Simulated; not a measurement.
# MgSiH (doublet): correlated methods under varied settings at distance Mg2–H3 = 1.393 Å, part 2 of 2

Gaussian basis; the settings change from run to run. The steps go on from the part before.

## (8) MP2 on ROHF/6-31G

Input file in.yaml:

```yaml
crystal:
  periodic: [false, false, false]
  atoms:
    - {symbol: Si, position_ang: [0.000000, 0.000000, 2.204730]}
    - {symbol: Mg, position_ang: [0.000000, 0.000000, -0.405865]}
    - {symbol: H, position_ang: [0.000000, 0.000000, -1.798865]}
basis:
  gaussian: {orbitals: 6-31G, point_charges: [{charge: -1.00, position_ang: [3.846, -0.881, -0.377]}]}
magnetization: {spin_polarized: false, initial_magnetization: 1}
correlation: {method: mp2, electrons: valence}
accuracy: high
```

Run with:

```sh
$ dft run in.yaml --threads 1 --pin off --events-out ev --progress --plain --max-ram 2393MiB
```

What it wrote:

```text
Functional definition: HF
  name "HF"
  cite "Fock, Z. Phys. 61, 126 (1930) doi:10.1007/BF01340294"
  parent pbe
  exchange = exact_x
  correlation = 0
571 factors; integrals over basis functions are off by at most 3.6e-9 eV
mean field evaluation 1: about -13305.0782 eV, gradient 7.2e0 eV
mean field evaluation 2: about -13305.1070 eV, gradient 7.3e0 eV
mean field evaluation 4: about -13305.6399 eV, gradient 5.1e-1 eV
mean field evaluation 8: about -13305.6434 eV, gradient 1.2e-3 eV
mean field evaluation 16: about -13305.6433 eV, gradient 7.2e-2 eV
mean field evaluation 32: about -13305.4891 eV, gradient 2.7e-8 eV
mean field -13305.64342472 eV, -488.9733769695 hartree, gradient 3.7e-8 eV, S^2 0.750000; 7 other end points of the search recorded, 0 dependent functions left out
mean field evaluation 64: about -13305.8005 eV, gradient 2.3e-3 eV
unrestricted determinant -13305.80047022 eV, -488.9791482849 hartree, S^2 1.3407
6 core orbitals not correlated: weight in the atoms' cores, before any rotation towards them, 1.000 or more for the frozen orbitals, at most 0.000 for the correlated occupied ones
reference -13305.64342472 eV, -488.9733769695 hartree; 8, 7 occupied and 14, 15 virtual orbitals, 571 factors
second order -1.21604953 eV of doubles, -0.00850502 eV of singles
Total energy: -13306.86797928 eV, -489.0183785193 hartree
```

Wall time 0.63 s (1 thread of Arm Neoverse V1, shared host).

## (9) CCSDT/STO-3G

Input file in.yaml:

```yaml
crystal:
  periodic: [false, false, false]
  atoms:
    - {symbol: Si, position_ang: [0.000000, 0.000000, 2.204730]}
    - {symbol: Mg, position_ang: [0.000000, 0.000000, -0.405865]}
    - {symbol: H, position_ang: [0.000000, 0.000000, -1.798865]}
basis:
  gaussian: {orbitals: STO-3G}
magnetization: {spin_polarized: true, initial_magnetization: 1}
hamiltonian: {xc: {name: r2SCAN}}
correlation: {method: ccsdt, electrons: valence}
```

Launched as before.

What it wrote:

```text
Functional definition: r2SCAN
  name "r2SCAN"
  cite "Furness, Kaplan, Ning, Perdew & Sun, J. Phys. Chem. Lett. 11, 8208 (2020) doi:10.1021/acs.jpclett.0c02405"
  cite "Furness, Kaplan, Ning, Perdew & Sun, J. Phys. Chem. Lett. 11, 9248 (2020) doi:10.1021/acs.jpclett.0c03077"
  parent r2scan
  parameter k0 = 0.174
  parameter k1 = 0.065
  parameter a1 = 4.9479
  exchange = r2scan_x(k0 = k0, k1 = k1, a1 = a1)
  correlation = r2scan_c
299 factors; integrals over basis functions are off by at most 8.0e-8 eV
mean field evaluation 1: about -13169.6535 eV, gradient 1.2e1 eV
mean field evaluation 2: about -13169.6411 eV, gradient 1.2e1 eV
mean field evaluation 4: about -13170.6997 eV, gradient 1.6e0 eV
mean field evaluation 8: about -13170.7368 eV, gradient 3.9e-2 eV
mean field evaluation 16: about -13170.7369 eV, gradient 2.3e-6 eV
mean field evaluation 32: about -13170.7368 eV, gradient 1.2e-1 eV
mean field evaluation 64: about -13169.8910 eV, gradient 8.0e-1 eV
mean field evaluation 96: about -13170.7476 eV, gradient 4.9e-1 eV
mean field evaluation 128: about -13170.7220 eV, gradient 8.0e-1 eV
mean field -13170.75348905 eV, -484.0162632652 hartree, gradient 2.7e-6 eV, S^2 0.948888; 16 other end points of the search recorded, 0 dependent functions left out
6 core orbitals not correlated: weight in the atoms' cores, before any rotation towards them, 1.000 or more for the frozen orbitals, at most 0.000 for the correlated occupied ones
reference -13145.87020311 eV, -483.1018193735 hartree; 8, 7 occupied and 5, 6 virtual orbitals, 299 factors
second order -1.42081008 eV of doubles, -0.15591823 eV of singles
cycle   1  -1.71935583 eV  change   -1.5e-1 eV  update   5.9e-2
cycle   2  -1.92637568 eV  change   -2.1e-1 eV  update   3.4e-2
cycle   3  -1.96435519 eV  change   -3.8e-2 eV  update   2.1e-2
cycle   4  -1.99258337 eV  change   -2.8e-2 eV  update   1.6e-2
cycle   5  -2.00946673 eV  change   -1.7e-2 eV  update   8.6e-3
cycle   6  -2.01481442 eV  change   -5.3e-3 eV  update   5.4e-3
cycle   7  -2.01635285 eV  change   -1.5e-3 eV  update   3.5e-3
cycle   8  -2.01658925 eV  change   -2.4e-4 eV  update   2.8e-3
cycle   9  -2.01727902 eV  change   -6.9e-4 eV  update   2.4e-3
cycle  10  -2.01782510 eV  change   -5.5e-4 eV  update   2.2e-3
cycle  11  -2.01833984 eV  change   -5.1e-4 eV  update   2.1e-3
cycle  12  -2.01905226 eV  change   -7.1e-4 eV  update   1.9e-3
cycle  13  -2.02126013 eV  change   -2.2e-3 eV  update   1.7e-3
cycle  14  -2.02228133 eV  change   -1.0e-3 eV  update   1.4e-3
cycle  15  -2.02296532 eV  change   -6.8e-4 eV  update   1.1e-3
cycle  16  -2.02257233 eV  change    3.9e-4 eV  update   9.0e-4
cycle  17  -2.02279426 eV  change   -2.2e-4 eV  update   5.5e-4
cycle  18  -2.02299695 eV  change   -2.0e-4 eV  update   2.9e-4
cycle  19  -2.02308959 eV  change   -9.3e-5 eV  update   1.5e-4
cycle  20  -2.02316575 eV  change   -7.6e-5 eV  update   9.1e-5
cycle  21  -2.02312146 eV  change    4.4e-5 eV  update   5.2e-5
cycle  22  -2.02306919 eV  change    5.2e-5 eV  update   3.3e-5
cycle  23  -2.02303349 eV  change    3.6e-5 eV  update   2.2e-5
cycle  24  -2.02302055 eV  change    1.3e-5 eV  update   1.2e-5
cycle  25  -2.02302147 eV  change   -9.2e-7 eV  update   5.7e-6
cycle  26  -2.02302273 eV  change   -1.3e-6 eV  update   3.0e-6
cycle  27  -2.02302207 eV  change    6.6e-7 eV  update   1.6e-6
Total energy: -13147.89322518 eV, -483.1761640632 hartree
```

Wall time 12 s (1 thread of Arm Neoverse V1, shared host).

From the report: ⟨S²⟩ of the determinant 0.949 (pure doublet: 0.75); correlation -2.0230 eV; T1 0.058; largest double amplitude 0.14. The orbitals are Kohn-Sham ones, so correlation energy and T1 don't compare with those on Hartree-Fock orbitals.

## (10) CISD/cc-pVDZ

Input file in.yaml:

```yaml
crystal:
  periodic: [false, false, false]
  atoms:
    - {symbol: Si, position_ang: [0.000000, 0.000000, 2.204730]}
    - {symbol: Mg, position_ang: [0.000000, 0.000000, -0.405865]}
    - {symbol: H, position_ang: [0.000000, 0.000000, -1.798865]}
basis:
  gaussian: {orbitals: cc-pVDZ}
magnetization: {spin_polarized: false, initial_magnetization: 1}
correlation: {active_space: {ras: {orbitals: [13, 1, 27], electrons: 27, max_holes: 2, max_particles: 2}, fixed_orbitals: true}}
accuracy: high
```

The command is unchanged.

What it wrote:

```text
Functional definition: HF
  name "HF"
  cite "Fock, Z. Phys. 61, 126 (1930) doi:10.1007/BF01340294"
  parent pbe
  exchange = exact_x
  correlation = 0
803 factors; integrals over basis functions are off by at most 3.7e-9 eV
mean field evaluation 1: about -13305.6015 eV, gradient 8.0e0 eV
mean field evaluation 2: about -13305.6490 eV, gradient 8.1e0 eV
mean field evaluation 4: about -13306.2891 eV, gradient 7.2e-1 eV
mean field evaluation 8: about -13306.2958 eV, gradient 1.7e-1 eV
mean field evaluation 16: about -13306.2964 eV, gradient 7.8e-8 eV
mean field evaluation 32: about -13305.0761 eV, gradient 1.6e0 eV
mean field evaluation 64: about -13305.0761 eV, gradient 1.6e0 eV
mean field -13306.29640281 eV, -488.9973734716 hartree, gradient 7.8e-8 eV, S^2 0.750000; 7 other end points of the search recorded, 0 dependent functions left out
reference -13306.29640281 eV, -488.9973734716 hartree; 14, 13 occupied and 27, 28 virtual orbitals, 803 factors
state -13309.78357023 eV, -489.1255245107 hartree
Total energy: -13309.78357023 eV, -489.1255245107 hartree
```

Wall time 43 s (1 thread of Arm Neoverse V1, shared host).

From the report: 87,389 determinants.

## (11) All runs side by side

 † marks a result that the program doubts.

```csv
level,correlated,functions,energy (eV),time
CCSDT(Q)/B on ROHF/6-31G (beside a point charge),outside noble gas,28,-13307.2694,3.1 s
BCCD(T) on ROHF/cc-pVDZ,outside noble gas,41,-13309.8355,8 s
"MRCISD+Q(relaxed)(1,2)/cc-pVDZ (relativity set) †",outside noble gas,41,-13332.2833,1.3 s
CCSD(T) on ROHF/6-31G,valence,28,-13306.8761,1.4 s
BCCD on ROHF/STO-3G,outside noble gas,19,-13147.4105,0.42 s
"CASCI(1,2)/6-31G (mean of several states)",,28,-13304.6290,0.42 s
MP2 on ROHF/6-31G (beside a point charge),valence,28,-13306.8680,0.63 s
CCSDT/STO-3G (on r2SCAN orbitals),valence,19,-13147.8932,12 s
CISD/cc-pVDZ,all,41,-13309.7836,43 s
```

## (12) What came out

What follows sums up all 2 parts.

| quantity | value |
| --- | --- |
| runs | 9 |
| quickest | BCCD on ROHF/STO-3G, 0.42 s |
| slowest | CISD/cc-pVDZ, 43 s |

What this shows: Total energies in different bases, with other cores or another treatment of relativity can't be set against each other. CISD/cc-pVDZ took 101 times as long as BCCD on ROHF/STO-3G; the jobs differ in more than the method.
